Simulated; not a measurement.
# AlLiH2 (singlet): B2PLYP, RKS PBE0, RPA-PBE over a scan of the distance Al1–H3, 6-31G

Aim: run AlLiH2 (singlet) with these functionals over a scan of the distance Al1–H3, and hold them against the top wave-function level at the same points.

Program: an electronic-structure code, Gaussian basis. Level of theory: 6-31G, all electrons in the functionals, frozen cores in the correlation of double hybrids and RPA. These are calculated values, not measurements.

The runs, in order: B2PLYP, RKS PBE0, RPA-PBE, at 1.286 Å; 1.424 Å; 1.618 Å; 1.824 Å; 1.967 Å; 2.220 Å; 2.602 Å; 3.066 Å; 3.580 Å; 4.267 Å; 5.572 Å (not every functional at every point).

52 further runs of the same task are left out: 33 for a known fault of the program, 12 that didn't finish, 7 set aside as unsound or not needed. Runs told in other sessions of the task aren't counted.

### 1 The system

The geometry derives from a PBE0/def2-TZVP stationary point (not a proven minimum). One bond is set to the value named and the two fragments are kept rigid.

4 atoms, charge 0, spin multiplicity 1.

Atoms are counted from 1 here; the program's logs count them from 0.

Bond lengths: Al1–H3 1.618 Å, Al1–H4 1.618 Å. Angles: H3–Al1–H4 107.9°.

No dispersion term is added.

The geometry shown and the zero of energy belong to the point 1.618 Å. The yardstick, FCI, and other wave-function levels (R restricted, U unrestricted, valence and pair active spaces) come from earlier runs.

### 2 B2PLYP, 1.286 Å

File in.yaml:

```yaml
crystal:
  periodic: [false, false, false]
  atoms:
    - {symbol: Al, position_ang: [0.000000, 0.007525, 0.461708]}
    - {symbol: Li, position_ang: [0.000000, 0.007525, -2.177114]}
    - {symbol: H, position_ang: [0.000000, 1.047092, 1.218739]}
    - {symbol: H, position_ang: [0.000000, -1.300337, 1.414117]}
basis:
  gaussian: {orbitals: 6-31G}
hamiltonian: {xc: {name: B2PLYP}}
correlation: {electrons: outside_noble_gas}
```

On the command line:

```bash
dft run in.yaml --threads 1 --pin off --events-out ev --progress --plain --max-ram 2393MiB
```

The log of the run, cut to the lines that bear on the results:

```text
Functional definition: B2PLYP
  name "B2PLYP"
  cite "Grimme, J. Chem. Phys. 124, 034108 (2006) doi:10.1063/1.2148954"
  cite "Becke, Phys. Rev. A 38, 3098 (1988) doi:10.1103/PhysRevA.38.3098"
  cite "Lee, Yang & Parr, Phys. Rev. B 37, 785 (1988) doi:10.1103/PhysRevB.37.785"
[...]
328 factors; integrals over basis functions are off by at most 1.5e-4 eV
[...]
mean field -6826.28343278 eV, -250.8612891337 hartree, gradient 6.7e-6 eV, S^2 0.000000; 0 other end points of the search recorded, 0 dependent functions left out
6 core orbitals not correlated: weight in the atoms' cores, before any rotation towards them, 1.000 or more for the frozen orbitals, at most 0.000 for the correlated occupied ones
reference -6826.28357815 eV, -250.8612944759 hartree; 3, 3 occupied and 17, 17 virtual orbitals, 328 factors
second order -1.49359893 eV of doubles, -0.00000000 eV of singles
Total energy: -6826.68684986 eV, -250.8761144379 hartree
```

It took 1.2 s on 1 thread of Arm Neoverse N1, shared host.

### 3 B2PLYP, 1.424 Å

File in.yaml:

```yaml
crystal:
  periodic: [false, false, false]
  atoms:
    - {symbol: Al, position_ang: [0.000000, 0.004396, 0.459429]}
    - {symbol: Li, position_ang: [0.000000, 0.004396, -2.179393]}
    - {symbol: H, position_ang: [0.000000, 1.155518, 1.297698]}
    - {symbol: H, position_ang: [0.000000, -1.303466, 1.411838]}
basis:
  gaussian: {orbitals: 6-31G}
hamiltonian: {xc: {name: B2PLYP}}
correlation: {electrons: outside_noble_gas}
```

The command is unchanged.

The log of the run, cut to the lines that bear on the results:

```text
Functional definition: B2PLYP
  name "B2PLYP"
  cite "Grimme, J. Chem. Phys. 124, 034108 (2006) doi:10.1063/1.2148954"
  cite "Becke, Phys. Rev. A 38, 3098 (1988) doi:10.1103/PhysRevA.38.3098"
  cite "Lee, Yang & Parr, Phys. Rev. B 37, 785 (1988) doi:10.1103/PhysRevB.37.785"
[...]
328 factors; integrals over basis functions are off by at most 1.5e-4 eV
[...]
mean field -6827.07300002 eV, -250.8903051945 hartree, gradient 6.7e-6 eV, S^2 0.000000; 0 other end points of the search recorded, 0 dependent functions left out
6 core orbitals not correlated: weight in the atoms' cores, before any rotation towards them, 1.000 or more for the frozen orbitals, at most 0.000 for the correlated occupied ones
reference -6827.07314707 eV, -250.8903105985 hartree; 3, 3 occupied and 17, 17 virtual orbitals, 328 factors
second order -1.50663117 eV of doubles, -0.00000000 eV of singles
Total energy: -6827.47993749 eV, -250.9052598705 hartree
```

It took 1.2 s on 1 thread of Arm Neoverse N1, shared host.

### 4 B2PLYP, 1.618 Å

File in.yaml:

```yaml
crystal:
  periodic: [false, false, false]
  atoms:
    - {symbol: Al, position_ang: [0.000000, 0.000000, 0.456228]}
    - {symbol: Li, position_ang: [0.000000, 0.000000, -2.182594]}
    - {symbol: H, position_ang: [0.000000, 1.307862, 1.408637]}
    - {symbol: H, position_ang: [0.000000, -1.307862, 1.408637]}
basis:
  gaussian: {orbitals: 6-31G}
hamiltonian: {xc: {name: B2PLYP}}
correlation: {electrons: outside_noble_gas}
```

Same command.

The log of the run, cut to the lines that bear on the results:

```text
Functional definition: B2PLYP
  name "B2PLYP"
  cite "Grimme, J. Chem. Phys. 124, 034108 (2006) doi:10.1063/1.2148954"
  cite "Becke, Phys. Rev. A 38, 3098 (1988) doi:10.1103/PhysRevA.38.3098"
  cite "Lee, Yang & Parr, Phys. Rev. B 37, 785 (1988) doi:10.1103/PhysRevB.37.785"
[...]
328 factors; integrals over basis functions are off by at most 1.5e-4 eV
[...]
mean field -6827.40651433 eV, -250.9025616192 hartree, gradient 2.2e-6 eV, S^2 0.000000; 0 other end points of the search recorded, 0 dependent functions left out
6 core orbitals not correlated: weight in the atoms' cores, before any rotation towards them, 1.000 or more for the frozen orbitals, at most 0.000 for the correlated occupied ones
reference -6827.40666365 eV, -250.9025671067 hartree; 3, 3 occupied and 17, 17 virtual orbitals, 328 factors
second order -1.53945594 eV of doubles, -0.00000000 eV of singles
Total energy: -6827.82231676 eV, -250.9178420766 hartree
```

Wall time 1.3 s (1 thread of Arm Neoverse N1, shared host).

### 5 B2PLYP, 1.824 Å

File in.yaml:

```yaml
crystal:
  periodic: [false, false, false]
  atoms:
    - {symbol: Al, position_ang: [0.000000, -0.004673, 0.452825]}
    - {symbol: Li, position_ang: [0.000000, -0.004673, -2.185997]}
    - {symbol: H, position_ang: [0.000000, 1.469798, 1.526562]}
    - {symbol: H, position_ang: [0.000000, -1.312535, 1.405234]}
basis:
  gaussian: {orbitals: 6-31G}
hamiltonian: {xc: {name: B2PLYP}}
correlation: {electrons: outside_noble_gas}
```

The command is unchanged.

The log of the run, cut to the lines that bear on the results:

```text
Functional definition: B2PLYP
  name "B2PLYP"
  cite "Grimme, J. Chem. Phys. 124, 034108 (2006) doi:10.1063/1.2148954"
  cite "Becke, Phys. Rev. A 38, 3098 (1988) doi:10.1103/PhysRevA.38.3098"
  cite "Lee, Yang & Parr, Phys. Rev. B 37, 785 (1988) doi:10.1103/PhysRevB.37.785"
[...]
328 factors; integrals over basis functions are off by at most 1.5e-4 eV
[...]
mean field -6827.25085107 eV, -250.8968410999 hartree, gradient 9.6e-6 eV, S^2 0.000000; 0 other end points of the search recorded, 0 dependent functions left out
6 core orbitals not correlated: weight in the atoms' cores, before any rotation towards them, 1.000 or more for the frozen orbitals, at most 0.000 for the correlated occupied ones
reference -6827.25100141 eV, -250.8968466250 hartree; 3, 3 occupied and 17, 17 virtual orbitals, 328 factors
second order -1.58836446 eV of doubles, -0.00000000 eV of singles
Total energy: -6827.67985982 eV, -250.9126068807 hartree
```

Wall time 1.2 s (1 thread of Arm Neoverse N1, shared host).

From 1.618 Å: +0.142 eV.

### 6 B2PLYP, 1.967 Å

File in.yaml:

```yaml
crystal:
  periodic: [false, false, false]
  atoms:
    - {symbol: Al, position_ang: [0.000000, -0.007915, 0.450464]}
    - {symbol: Li, position_ang: [0.000000, -0.007915, -2.188358]}
    - {symbol: H, position_ang: [0.000000, 1.582154, 1.608381]}
    - {symbol: H, position_ang: [0.000000, -1.315777, 1.402873]}
basis:
  gaussian: {orbitals: 6-31G}
hamiltonian: {xc: {name: B2PLYP}}
correlation: {electrons: outside_noble_gas}
```

Same command.

The log of the run, cut to the lines that bear on the results:

```text
Functional definition: B2PLYP
  name "B2PLYP"
  cite "Grimme, J. Chem. Phys. 124, 034108 (2006) doi:10.1063/1.2148954"
  cite "Becke, Phys. Rev. A 38, 3098 (1988) doi:10.1103/PhysRevA.38.3098"
  cite "Lee, Yang & Parr, Phys. Rev. B 37, 785 (1988) doi:10.1103/PhysRevB.37.785"
[...]
328 factors; integrals over basis functions are off by at most 1.5e-4 eV
[...]
mean field -6826.99673345 eV, -250.8875024499 hartree, gradient 1.3e-6 eV, S^2 0.000000; 0 other end points of the search recorded, 0 dependent functions left out
6 core orbitals not correlated: weight in the atoms' cores, before any rotation towards them, 1.000 or more for the frozen orbitals, at most 0.000 for the correlated occupied ones
reference -6826.99688447 eV, -250.8875079996 hartree; 3, 3 occupied and 17, 17 virtual orbitals, 328 factors
second order -1.62898307 eV of doubles, -0.00000000 eV of singles
Total energy: -6827.43670990 eV, -250.9036712860 hartree
```

Wall time 1.3 s (1 thread of Arm Neoverse N1, shared host).

From 1.618 Å: +0.386 eV.

### 7 B2PLYP, 2.220 Å

File in.yaml:

```yaml
crystal:
  periodic: [false, false, false]
  atoms:
    - {symbol: Al, position_ang: [0.000000, -0.013651, 0.446287]}
    - {symbol: Li, position_ang: [0.000000, -0.013651, -2.192535]}
    - {symbol: H, position_ang: [0.000000, 1.780936, 1.753138]}
    - {symbol: H, position_ang: [0.000000, -1.321513, 1.398696]}
basis:
  gaussian: {orbitals: 6-31G}
hamiltonian: {xc: {name: B2PLYP}}
correlation: {electrons: outside_noble_gas}
```

The command is unchanged.

The log of the run, cut to the lines that bear on the results:

```text
Functional definition: B2PLYP
  name "B2PLYP"
  cite "Grimme, J. Chem. Phys. 124, 034108 (2006) doi:10.1063/1.2148954"
  cite "Becke, Phys. Rev. A 38, 3098 (1988) doi:10.1103/PhysRevA.38.3098"
  cite "Lee, Yang & Parr, Phys. Rev. B 37, 785 (1988) doi:10.1103/PhysRevB.37.785"
[...]
328 factors; integrals over basis functions are off by at most 1.5e-4 eV
[...]
mean field -6826.43549459 eV, -250.8668773021 hartree, gradient 2.4e-6 eV, S^2 0.000000; 0 other end points of the search recorded, 0 dependent functions left out
6 core orbitals not correlated: weight in the atoms' cores, before any rotation towards them, 1.000 or more for the frozen orbitals, at most 0.000 for the correlated occupied ones
reference -6826.43564687 eV, -250.8668828981 hartree; 3, 3 occupied and 17, 17 virtual orbitals, 328 factors
second order -1.71384642 eV of doubles, -0.00000000 eV of singles
Total energy: -6826.89838540 eV, -250.8838882256 hartree
```

Run time: 1.2 s. Hardware: 1 thread of Arm Neoverse N1, shared host.

From 1.618 Å: +0.924 eV.

### 8 B2PLYP, 2.602 Å

File in.yaml:

```yaml
crystal:
  periodic: [false, false, false]
  atoms:
    - {symbol: Al, position_ang: [0.000000, -0.022311, 0.439981]}
    - {symbol: Li, position_ang: [0.000000, -0.022311, -2.198841]}
    - {symbol: H, position_ang: [0.000000, 2.081073, 1.971704]}
    - {symbol: H, position_ang: [0.000000, -1.330173, 1.392390]}
basis:
  gaussian: {orbitals: 6-31G}
magnetization: {spin_polarized: true, initial_magnetization: 0}
hamiltonian: {xc: {name: B2PLYP}}
correlation: {electrons: outside_noble_gas}
```

Launched as before.

The log of the run, cut to the lines that bear on the results:

```text
Functional definition: B2PLYP
  name "B2PLYP"
  cite "Grimme, J. Chem. Phys. 124, 034108 (2006) doi:10.1063/1.2148954"
  cite "Becke, Phys. Rev. A 38, 3098 (1988) doi:10.1103/PhysRevA.38.3098"
  cite "Lee, Yang & Parr, Phys. Rev. B 37, 785 (1988) doi:10.1103/PhysRevB.37.785"
[...]
328 factors; integrals over basis functions are off by at most 1.7e-4 eV
[...]
mean field -6825.56601538 eV, -250.8349245304 hartree, gradient 2.2e-6 eV, S^2 0.096086; 5 other end points of the search recorded, 0 dependent functions left out
6 core orbitals not correlated: weight in the atoms' cores, before any rotation towards them, 1.000 or more for the frozen orbitals, at most 0.000 for the correlated occupied ones
reference -6825.56616786 eV, -250.8349301338 hartree; 3, 3 occupied and 17, 17 virtual orbitals, 328 factors
second order -1.75925229 eV of doubles, -0.00000000 eV of singles
Total energy: -6826.04116597 eV, -250.8523859926 hartree
```

Wall time 5.5 s (1 thread of Arm Neoverse N1, shared host).

From the report: ⟨S²⟩ of the determinant 0.096 (pure singlet: 0.00).

From 1.618 Å: +1.781 eV.

### 9 B2PLYP, 3.066 Å

File in.yaml:

```yaml
crystal:
  periodic: [false, false, false]
  atoms:
    - {symbol: Al, position_ang: [0.000000, -0.032831, 0.432320]}
    - {symbol: Li, position_ang: [0.000000, -0.032831, -2.206502]}
    - {symbol: H, position_ang: [0.000000, 2.445638, 2.237187]}
    - {symbol: H, position_ang: [0.000000, -1.340693, 1.384729]}
basis:
  gaussian: {orbitals: 6-31G}
magnetization: {spin_polarized: true, initial_magnetization: 0}
hamiltonian: {xc: {name: B2PLYP}}
correlation: {electrons: outside_noble_gas}
```

Same command.

The log of the run, cut to the lines that bear on the results:

```text
Functional definition: B2PLYP
  name "B2PLYP"
  cite "Grimme, J. Chem. Phys. 124, 034108 (2006) doi:10.1063/1.2148954"
  cite "Becke, Phys. Rev. A 38, 3098 (1988) doi:10.1103/PhysRevA.38.3098"
  cite "Lee, Yang & Parr, Phys. Rev. B 37, 785 (1988) doi:10.1103/PhysRevB.37.785"
[...]
328 factors; integrals over basis functions are off by at most 1.9e-4 eV
[...]
mean field -6824.93893225 eV, -250.8118796506 hartree, gradient 3.6e-6 eV, S^2 0.619169; 7 other end points of the search recorded, 0 dependent functions left out
6 core orbitals not correlated: weight in the atoms' cores, before any rotation towards them, 1.000 or more for the frozen orbitals, at most 0.000 for the correlated occupied ones
reference -6824.93908827 eV, -250.8118853839 hartree; 3, 3 occupied and 17, 17 virtual orbitals, 328 factors
second order -1.34954804 eV of doubles, -0.00000000 eV of singles
Total energy: -6825.30346624 eV, -250.8252760274 hartree
```

Wall time 7.5 s (1 thread of Arm Neoverse N1, shared host).

From the report: ⟨S²⟩ of the determinant 0.619 (pure singlet: 0.00). The determinant of B2PLYP (⟨S²⟩ 0.62) is far from a pure spin state, so its energy mixes those of several spin states; that is harmless only where they are near-degenerate.

From 1.618 Å: +2.519 eV.

### 10 B2PLYP, 3.580 Å

File in.yaml:

```yaml
crystal:
  periodic: [false, false, false]
  atoms:
    - {symbol: Al, position_ang: [0.000000, -0.044485, 0.423834]}
    - {symbol: Li, position_ang: [0.000000, -0.044485, -2.214988]}
    - {symbol: H, position_ang: [0.000000, 2.849488, 2.531278]}
    - {symbol: H, position_ang: [0.000000, -1.352347, 1.376243]}
basis:
  gaussian: {orbitals: 6-31G}
magnetization: {spin_polarized: true, initial_magnetization: 0}
hamiltonian: {xc: {name: B2PLYP}}
correlation: {electrons: outside_noble_gas}
```

Same command.

The log of the run, cut to the lines that bear on the results:

```text
Functional definition: B2PLYP
  name "B2PLYP"
  cite "Grimme, J. Chem. Phys. 124, 034108 (2006) doi:10.1063/1.2148954"
  cite "Becke, Phys. Rev. A 38, 3098 (1988) doi:10.1103/PhysRevA.38.3098"
  cite "Lee, Yang & Parr, Phys. Rev. B 37, 785 (1988) doi:10.1103/PhysRevB.37.785"
[...]
328 factors; integrals over basis functions are off by at most 2.8e-4 eV
[...]
mean field -6824.65188525 eV, -250.8013308676 hartree, gradient 1.2e-6 eV, S^2 0.864868; 11 other end points of the search recorded, 0 dependent functions left out
6 core orbitals not correlated: weight in the atoms' cores, before any rotation towards them, 1.000 or more for the frozen orbitals, at most 0.000 for the correlated occupied ones
reference -6824.65204592 eV, -250.8013367722 hartree; 3, 3 occupied and 17, 17 virtual orbitals, 328 factors
second order -1.22228538 eV of doubles, -0.00000000 eV of singles
Total energy: -6824.98206297 eV, -250.8134646752 hartree
```

Run time: 7.5 s. Hardware: 1 thread of Arm Neoverse N1, shared host.

From the report: ⟨S²⟩ of the determinant 0.865 (pure singlet: 0.00). The determinant of B2PLYP (⟨S²⟩ 0.86) is far from a pure spin state, so its energy mixes those of several spin states; that is harmless only where they are near-degenerate.

From 1.618 Å: +2.840 eV.

### 11 B2PLYP, 4.267 Å

File in.yaml:

```yaml
crystal:
  periodic: [false, false, false]
  atoms:
    - {symbol: Al, position_ang: [0.000000, -0.060060, 0.412491]}
    - {symbol: Li, position_ang: [0.000000, -0.060060, -2.226331]}
    - {symbol: H, position_ang: [0.000000, 3.389265, 2.924353]}
    - {symbol: H, position_ang: [0.000000, -1.367922, 1.364900]}
basis:
  gaussian: {orbitals: 6-31G}
magnetization: {spin_polarized: true, initial_magnetization: 0}
hamiltonian: {xc: {name: B2PLYP}}
correlation: {electrons: outside_noble_gas}
```

Same command.

The log of the run, cut to the lines that bear on the results:

```text
Functional definition: B2PLYP
  name "B2PLYP"
  cite "Grimme, J. Chem. Phys. 124, 034108 (2006) doi:10.1063/1.2148954"
  cite "Becke, Phys. Rev. A 38, 3098 (1988) doi:10.1103/PhysRevA.38.3098"
  cite "Lee, Yang & Parr, Phys. Rev. B 37, 785 (1988) doi:10.1103/PhysRevB.37.785"
[...]
329 factors; integrals over basis functions are off by at most 1.5e-4 eV
[...]
mean field -6824.52503540 eV, -250.7966692216 hartree, gradient 6.1e-6 eV, S^2 0.981869; 12 other end points of the search recorded, 0 dependent functions left out
6 core orbitals not correlated: weight in the atoms' cores, before any rotation towards them, 1.000 or more for the frozen orbitals, at most 0.000 for the correlated occupied ones
reference -6824.52520282 eV, -250.7966753743 hartree; 3, 3 occupied and 17, 17 virtual orbitals, 329 factors
second order -1.16958338 eV of doubles, -0.00000000 eV of singles
Total energy: -6824.84099033 eV, -250.8082803513 hartree
```

It took 8.5 s on 1 thread of Arm Neoverse N1, shared host.

From the report: ⟨S²⟩ of the determinant 0.982 (pure singlet: 0.00). The determinant of B2PLYP (⟨S²⟩ 0.98) is far from a pure spin state, so its energy mixes those of several spin states; that is harmless only where they are near-degenerate.

From 1.618 Å: +2.981 eV.

### 12 B2PLYP, 5.572 Å

File in.yaml:

```yaml
crystal:
  periodic: [false, false, false]
  atoms:
    - {symbol: Al, position_ang: [0.000000, -0.089647, 0.390946]}
    - {symbol: Li, position_ang: [0.000000, -0.089647, -2.247876]}
    - {symbol: H, position_ang: [0.000000, 4.414604, 3.671023]}
    - {symbol: H, position_ang: [0.000000, -1.397509, 1.343355]}
basis:
  gaussian: {orbitals: 6-31G}
magnetization: {spin_polarized: true, initial_magnetization: 0}
hamiltonian: {xc: {name: B2PLYP}}
correlation: {electrons: outside_noble_gas}
```

The command is unchanged.

The log of the run, cut to the lines that bear on the results:

```text
Functional definition: B2PLYP
  name "B2PLYP"
  cite "Grimme, J. Chem. Phys. 124, 034108 (2006) doi:10.1063/1.2148954"
  cite "Becke, Phys. Rev. A 38, 3098 (1988) doi:10.1103/PhysRevA.38.3098"
  cite "Lee, Yang & Parr, Phys. Rev. B 37, 785 (1988) doi:10.1103/PhysRevB.37.785"
[...]
328 factors; integrals over basis functions are off by at most 1.5e-4 eV
[...]
mean field -6824.48579770 eV, -250.7952272628 hartree, gradient 5.7e-6 eV, S^2 1.012471; 12 other end points of the search recorded, 0 dependent functions left out
6 core orbitals not correlated: weight in the atoms' cores, before any rotation towards them, 1.000 or more for the frozen orbitals, at most 0.000 for the correlated occupied ones
reference -6824.48598364 eV, -250.7952340961 hartree; 3, 3 occupied and 17, 17 virtual orbitals, 328 factors
second order -1.15648508 eV of doubles, -0.00000000 eV of singles
Total energy: -6824.79823461 eV, -250.8067091076 hartree
```

Wall time 8.5 s (1 thread of Arm Neoverse N1, shared host).

From the report: ⟨S²⟩ of the determinant 1.012 (pure singlet: 0.00). The determinant of B2PLYP (⟨S²⟩ 1.01) is far from a pure spin state, so its energy mixes those of several spin states; that is harmless only where they are near-degenerate.

From 1.618 Å: +3.024 eV.

### 13 RKS PBE0, 2.602 Å

File in.yaml:

```yaml
crystal:
  periodic: [false, false, false]
  atoms:
    - {symbol: Al, position_ang: [0.000000, -0.022311, 0.439981]}
    - {symbol: Li, position_ang: [0.000000, -0.022311, -2.198841]}
    - {symbol: H, position_ang: [0.000000, 2.081073, 1.971704]}
    - {symbol: H, position_ang: [0.000000, -1.330173, 1.392390]}
basis:
  gaussian: {orbitals: 6-31G}
hamiltonian: {xc: {name: PBE0}}
```

Same command.

The log of the run, cut to the lines that bear on the results:

```text
Functional definition: PBE0
  name "PBE0"
  cite "Adamo & Barone, J. Chem. Phys. 110, 6158 (1999) doi:10.1063/1.478522"
  cite "Perdew, Burke & Ernzerhof, Phys. Rev. Lett. 77, 3865 (1996) doi:10.1103/PhysRevLett.77.3865"
  parent pbe
[...]
328 factors; integrals over basis functions are off by at most 1.7e-4 eV
[...]
mean field -6826.56334906 eV, -250.8715758673 hartree, gradient 9.8e-6 eV, S^2 0.000000; 0 other end points of the search recorded, 0 dependent functions left out
reference -6826.56338175 eV, -250.8715770685 hartree; 9, 9 occupied and 17, 17 virtual orbitals, 328 factors
Total energy: -6826.56338175 eV, -250.8715770685 hartree
```

It took 0.84 s on 1 thread of Arm Neoverse N1, shared host.

### 14 RKS PBE0, 3.066 Å

File in.yaml:

```yaml
crystal:
  periodic: [false, false, false]
  atoms:
    - {symbol: Al, position_ang: [0.000000, -0.032831, 0.432320]}
    - {symbol: Li, position_ang: [0.000000, -0.032831, -2.206502]}
    - {symbol: H, position_ang: [0.000000, 2.445638, 2.237187]}
    - {symbol: H, position_ang: [0.000000, -1.340693, 1.384729]}
basis:
  gaussian: {orbitals: 6-31G}
hamiltonian: {xc: {name: PBE0}}
```

Launched as before.

The log of the run, cut to the lines that bear on the results:

```text
Functional definition: PBE0
  name "PBE0"
  cite "Adamo & Barone, J. Chem. Phys. 110, 6158 (1999) doi:10.1063/1.478522"
  cite "Perdew, Burke & Ernzerhof, Phys. Rev. Lett. 77, 3865 (1996) doi:10.1103/PhysRevLett.77.3865"
  parent pbe
[...]
328 factors; integrals over basis functions are off by at most 1.9e-4 eV
[...]
mean field -6825.69081839 eV, -250.8395109565 hartree, gradient 7.0e-5 eV, S^2 0.000000; 0 other end points of the search recorded, 0 dependent functions left out
reference -6825.69085122 eV, -250.8395121628 hartree; 9, 9 occupied and 17, 17 virtual orbitals, 328 factors
Total energy: -6825.69085122 eV, -250.8395121628 hartree
```

Wall time 0.84 s (1 thread of Arm Neoverse N1, shared host).

[end of part 1 of 2]
